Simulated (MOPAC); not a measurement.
Input for MOPAC: AM1 on CH2O (SMILES C=O), a point of a bond scan (R = 0.997 Å).

```
AM1 1SCF PRECISE CHARGE=0 THREADS=1
CH2O

C     -0.51670579 1     0.09829943 1     0.00047919 1
O      0.66103162 1    -0.12575634 1    -0.00061304 1
H     -1.19417960 1    -0.63285179 1     0.00070178 1
H     -0.91856377 1     1.13034498 1     0.00130264 1
```

It printed:

```
*******************************************************************************
 **                                                                           **
 **                              MOPAC v23.2.5                                **
 **                                                                           **
 *******************************************************************************
 ** MOPAC's Digital Object Identifier: https://doi.org/10.5281/zenodo.6511958 **
 **                                                                           **
 ** Please cite the open-source release paper for use of this MOPAC version:  **
 ** J. E. Moussa and J. J. P. Stewart (2026)                                  **
 ** MOPAC: An open-source semiempirical molecular orbital program             **
 ** J. Open Source Softw., 11(119), 8025, https://doi.org/10.21105/joss.08025 **
 *******************************************************************************

                              AM1 CALCULATION RESULTS

 *******************************************************************************
 *  AM1        - The AM1 Hamiltonian to be used
 *
 *
 *
 *                 CHARGE ON SYSTEM = 0
 *
 *
 *
 *  PRECISE    - TIGHTER CRITERIA TO BE USED
 *  1SCF       - DO 1 SCF AND THEN STOP
 *  THREADS=1  - MULTI-THREADING NOT USED
 *  T=         - A TIME OF 172800.0 SECONDS REQUESTED
 *  DUMP=N     - RESTART FILE WRITTEN EVERY 7200.0 SECONDS REQUESTED
 *******************************************************************************
AM1 1SCF PRECISE CHARGE=0 THREADS=1
 CH2O

   ATOM   CHEMICAL          X               Y               Z
  NUMBER   SYMBOL      (ANGSTROMS)     (ANGSTROMS)     (ANGSTROMS)

     1       C         -0.51670579  *   0.09829943  *   0.00047919  *
     2       O          0.66103162  *  -0.12575634  *  -0.00061304  *
     3       H         -1.19417960  *  -0.63285179  *   0.00070178  *
     4       H         -0.91856377  *   1.13034498  *   0.00130264  *



          CARTESIAN COORDINATES

    NO.       ATOM           X           Y           Z

     1         C         -0.5167      0.0983      0.0005
     2         O          0.6610     -0.1258     -0.0006
     3         H         -1.1942     -0.6329      0.0007
     4         H         -0.9186      1.1303      0.0013

  H: (AM1): M.J.S. DEWAR ET AL, J. AM. CHEM. SOC. 107 3902-3909 (1985)
  C: (AM1): M.J.S. DEWAR ET AL, J. AM. CHEM. SOC. 107 3902-3909 (1985)
  O: (AM1): M.J.S. DEWAR ET AL, J. AM. CHEM. SOC. 107 3902-3909 (1985)

           Empirical Formula: C H2 O  =     4 atoms



      MOLECULAR POINT GROUP   :   C2v


      RHF CALCULATION, NO. OF DOUBLY OCCUPIED LEVELS = 6


 -------------------------------------------------------------------------------
 AM1 1SCF PRECISE CHARGE=0 THREADS=1
 CH2O



     1SCF WAS SPECIFIED, SO BFGS WAS NOT USED
     SCF FIELD WAS ACHIEVED


                              AM1 CALCULATION
                                                       MOPAC v23.2.5 Linux




          FINAL HEAT OF FORMATION =        -24.00540 KCAL/MOL =    -100.43860 KJ/MOL


          COSMO AREA              =         60.47 SQUARE ANGSTROMS
          COSMO VOLUME            =         42.36 CUBIC ANGSTROMS

          IONIZATION POTENTIAL    =         10.817142 EV
          HOMO LUMO ENERGIES (EV) =        -10.817  0.924
          NO. OF FILLED LEVELS    =          6
          MOLECULAR WEIGHT        =         30.0262         POINT GROUP:  C2v

          MOLECULAR DIMENSIONS (Angstroms)

            Atom       Atom       Distance
            H     4    O     2     2.01815
            H     3    H     4     1.55159
            O     2    C     1     0.00000


          SCF CALCULATIONS        =          1





   ATOM   CHEMICAL          X               Y               Z
  NUMBER   SYMBOL      (ANGSTROMS)     (ANGSTROMS)     (ANGSTROMS)

     1       C         -0.51670579  *   0.09829943  *   0.00047919  *
     2       O          0.66103162  *  -0.12575634  *  -0.00061304  *
     3       H         -1.19417960  *  -0.63285179  *   0.00070178  *
     4       H         -0.91856377  *   1.13034498  *   0.00130264  *

                             CARTESIAN COORDINATES

   1    C       -0.516705790     0.098299430     0.000479190
   2    O        0.661031620    -0.125756340    -0.000613040
   3    H       -1.194179600    -0.632851790     0.000701780
   4    H       -0.918563770     1.130344980     0.001302640


           Empirical Formula: C H2 O  =     4 atoms



      MOLECULAR POINT GROUP   :   C2v


                  EIGENVALUES
 -39.95881 -25.52958 -17.62256 -16.38289 -14.93847 -10.81714   0.92433   3.48810
   4.31975   6.13067


              NET ATOMIC CHARGES AND DIPOLE CONTRIBUTIONS

  ATOM NO.   TYPE          CHARGE      No. of ELECS.   s-Pop       p-Pop
    1          C           0.164572        3.8354     1.24870     2.58673
    2          O          -0.268888        6.2689     1.90186     4.36702
    3          H           0.053518        0.9465     0.94648
    4          H           0.050797        0.9492     0.94920
 DIPOLE           X         Y         Z       TOTAL
 POINT-CHG.    -1.793     0.353     0.002     1.828
 HYBRID        -0.340     0.020     0.000     0.340
 SUM           -2.133     0.373     0.002     2.165


          ATOMIC ORBITAL ELECTRON POPULATIONS

     Atom    s        px        py        pz
    1  C   1.24870   0.90956   0.96587   0.71131
    2  O   1.90186   1.19854   1.87979   1.28869
    3  H   0.94648
    4  H   0.94920

 **********************
 *                    *
 * JOB ENDED NORMALLY *
 *                    *
 **********************




 == MOPAC DONE ==
```

The run finished.

Cost: very roughly 0.020 core-seconds.
